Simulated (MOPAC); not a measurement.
MOPAC input (PM7):

```
PM7 FORCE THERMO(298,298) PRECISE LET GEO-OK AUX(PRECISION=9) THREADS=1
H2O

O     0.00691563 1    0.00132316 1    0.11490796 1
H    -0.04959737 1    0.75408501 1   -0.47060204 1
H    -0.00615286 1   -0.76475163 1   -0.45572737 1
```

Output:

```
 *******************************************************************************
 **                                                                           **
 **                              MOPAC v23.2.5                                **
 **                                                                           **
 *******************************************************************************
 ** MOPAC's Digital Object Identifier: https://doi.org/10.5281/zenodo.6511958 **
 **                                                                           **
 ** Please cite the open-source release paper for use of this MOPAC version:  **
 ** J. E. Moussa and J. J. P. Stewart (2026)                                  **
 ** MOPAC: An open-source semiempirical molecular orbital program             **
 ** J. Open Source Softw., 11(119), 8025, https://doi.org/10.21105/joss.08025 **
 *******************************************************************************

                              PM7 CALCULATION RESULTS

 *******************************************************************************
 *  PM7        - The PM7 Hamiltonian to be used
 *  GEO-OK     - OVERRIDE INTERATOMIC DISTANCE AND OTHER SAFETY CHECKS
 *  LET        - OVERRIDE SOME SAFETY CHECKS
 *  PRECISE    - TIGHTER CRITERIA TO BE USED
 *  FORCE      - FORCE CALCULATION SPECIFIED
 *  AUX        - OUTPUT AUXILIARY INFORMATION
 *  THERMO     - THERMODYNAMIC QUANTITIES TO BE CALCULATED
 *******************************************************************************
PM7 FORCE THERMO(298,298) PRECISE LET GEO-OK AUX(PRECISION=9) THREADS=1
 H2O

   ATOM   CHEMICAL          X               Y               Z
  NUMBER   SYMBOL      (ANGSTROMS)     (ANGSTROMS)     (ANGSTROMS)

     1       O          0.00691563  *   0.00132316  *   0.11490796  *
     2       H         -0.04959737  *   0.75408501  *  -0.47060204  *
     3       H         -0.00615286  *  -0.76475163  *  -0.45572737  *

          CARTESIAN COORDINATES

    NO.       ATOM           X           Y           Z

     1         O          0.0069      0.0013      0.1149
     2         H         -0.0496      0.7541     -0.4706
     3         H         -0.0062     -0.7648     -0.4557

 General Reference for PM7:
 "Optimization of Parameters for Semiempirical Methods VI: More Modifications to the
 NDDO Approximations and Re-optimization of Parameters", J. J. P. Stewart, J. Mol. Mod., 1:32, 19 (2013)
 https://link.springer.com/article/10.1007/s00894-012-1667-x

           Empirical Formula: H2 O  =     3 atoms

      MOLECULAR POINT GROUP   :   C2v

      RHF CALCULATION, NO. OF DOUBLY OCCUPIED LEVELS = 4

          HEAT OF FORMATION =     -57.799857 KCALS/MOLE

          CARTESIAN COORDINATE DERIVATIVES

   NUMBER  ATOM         X            Y            Z

     1       O     -0.022145    -0.029037     0.000000
     2       H      0.001875     0.021533     0.000000
     3       H      0.020269     0.007504     0.000000

 DIPOLE           X         Y         Z       TOTAL
 POINT-CHG.     1.095     1.436    -0.000     1.806
 HYBRID         0.196     0.257     0.000     0.323
 SUM            1.291     1.693    -0.000     2.129

          GRADIENT NORM =   0.04762

          MOLECULAR WEIGHT =   18.02

          ROTATIONAL CONSTANTS IN CM(-1)

          A =   28.07320409   B =   14.48738872   C =    9.55596230

           PRINCIPAL MOMENTS OF INERTIA IN UNITS OF 10**(-40)*GRAM-CM**2

          A =        0.9971   B =        1.9322   C =        2.9293

          ORIENTATION OF MOLECULE IN FORCE CALCULATION

    NO.       ATOM         X         Y         Z

     1          O      -0.0393   -0.0515    0.0000
     2          H       0.9160   -0.0515    0.0000
     3          H      -0.2924    0.8697   -0.0000

    FIRST DERIVATIVES WILL BE USED IN THE CALCULATION OF SECOND DERIVATIVES

    FOR POINT-GROUP C2v  THERE ARE   4 UNIQUE SYMMETRY FUNCTIONS.


(To convert to Hartree/Bohr^2, multiply by (10^(-21) x N x a0^2)/(4.184 x 627.51) =  0.0642)

           FORCE MATRIX IN MILLIDYNES/ANGSTROM

                  O  1       H  2       H  3
 ------------------------------------------
     O    1   6.430060
     H    2   4.079210   4.528614
     H    3   4.077480   0.851586   4.528614

          HEAT OF FORMATION =     -57.799857 KCALS/MOLE

          ZERO POINT ENERGY      10.094 KCAL/MOL

           NORMAL COORDINATE ANALYSIS (Total motion = 1 Angstrom)

   Root No.       1         2         3

                 1 A1      1 B2      2 A1

                1394.6    2809.6    2856.5

           1   -0.0320   -0.0379   -0.0157
           2   -0.0420    0.0289   -0.0206
           3    0.0000   -0.0000    0.0000
           4    0.0791    0.4761    0.4758
           5    0.4669    0.0000   -0.1039
           6   -0.0000   -0.0000    0.0000
           7    0.4293    0.1262   -0.2263
           8    0.2000   -0.4591    0.4313
           9   -0.0000    0.0000   -0.0000

           MASS-WEIGHTED COORDINATE ANALYSIS (NORMAL COORDINATES)

   Root No.       1         2         3

                 1 A1      1 B2      2 A1

                1394.6    2809.6    2856.5

           1   -0.1818   -0.2161   -0.0899
           2   -0.2384    0.1647   -0.1180
           3    0.0000   -0.0000    0.0000
           4    0.1127    0.6805    0.6832
           5    0.6651    0.0000   -0.1492
           6   -0.0000   -0.0000    0.0000
           7    0.6114    0.1803   -0.3249
           8    0.2849   -0.6562    0.6192
           9   -0.0000    0.0000   -0.0000

          DESCRIPTION OF VIBRATIONS

 VIBRATION          1    1A1         ATOM PAIR     ENERGY CONTRIBUTION    RADIAL
 FREQUENCY          1394.56         O 1 -- H 3         +50.0% ( 56.8%)      9.6%
 TRANSITION DIPOLE   0.5290         O 1 -- H 2         +50.0% ( 56.8%)      9.6%
 TRAVEL (Ang.)       0.2974
 REDUCED MASS        0.5467
 EFFECTIVE MASS      1.6957
 FORCE CONSTANT      0.6264

 VIBRATION          2    1B2         ATOM PAIR     ENERGY CONTRIBUTION    RADIAL
 FREQUENCY          2809.64         O 1 -- H 2         +50.0% ( 71.6%)     96.7%
 TRANSITION DIPOLE   1.2612         O 1 -- H 3         +50.0% ( 71.6%)     96.7%
 TRAVEL (Ang.)       0.2149
 REDUCED MASS        0.5195
 EFFECTIVE MASS      1.5010
 FORCE CONSTANT      2.4160

 VIBRATION          3    2A1         ATOM PAIR     ENERGY CONTRIBUTION    RADIAL
 FREQUENCY          2856.52         O 1 -- H 2         +50.0% ( 68.6%)     99.8%
 TRANSITION DIPOLE   0.3924         O 1 -- H 3         +50.0% ( 68.6%)     99.8%
 TRAVEL (Ang.)       0.2195
 REDUCED MASS        0.4898
 EFFECTIVE MASS      1.1488
 FORCE CONSTANT      2.3546

      SYMMETRY NUMBER FOR POINT-GROUP C2v =  2

          SYSTEM IS A GROUND STATE

 H2O

          MOLECULE IS NOT LINEAR

          THERE ARE  3 GENUINE VIBRATIONS IN THIS SYSTEM
          THIS THERMODYNAMICS CALCULATION IS LIMITED TO
          MOLECULES WHICH HAVE NO INTERNAL ROTATIONS

                    CALCULATED THERMODYNAMIC PROPERTIES
                                          *
   TEMP. (K)   PARTITION FUNCTION   H.O.F.    ENTHALPY  HEAT CAPACITY ENTROPY
                                   KCAL/MOL   CAL/MOLE    CAL/K/MOL  CAL/K/MOL

 298.00  VIB.     0.1001D+01                     4.7726     0.1084     0.0184
         ROT.     0.4237D+02                   888.2803     2.9808    10.4259
         INT.     0.4242D+02                   893.0529     3.0892    10.4443
         TRA.     0.7392D+26                  1480.4672     4.9680    34.6068
         TOT.                      -57.800    2373.5201     8.0572    45.0511

   *: NOTE: HEATS OF FORMATION ARE RELATIVE TO THE
            ELEMENTS IN THEIR STANDARD STATE AT 298K
              (=  Standard Enthalpy of Formation).

            Hvib:  Zero-point energy is not included.
                   frequencies of less than zero cm-1 are not included.
            Hrot = (3/2)RT
            Htra = (3/2)RT + pV = (5/2)RT

            Heat capacity is Cp, not Cv

          For more information, see: HTTP://OpenMOPAC.net/Manual/thermochemistry.html

           FORCE CONSTANT IN CARTESIAN COORDINATES (Millidynes/A)

    ATOM   CHEMICAL       X               Y               Z
   NUMBER   SYMBOL  FORCE CONSTANT  FORCE CONSTANT  FORCE CONSTANT

      1       O        4.703430        4.132350       -0.001260
      2       H        4.446974        0.618171       -0.000716
      3       H        1.095648        3.969497       -0.000716

 **********************
 *                    *
 * JOB ENDED NORMALLY *
 *                    *
 **********************

 == MOPAC DONE ==
```
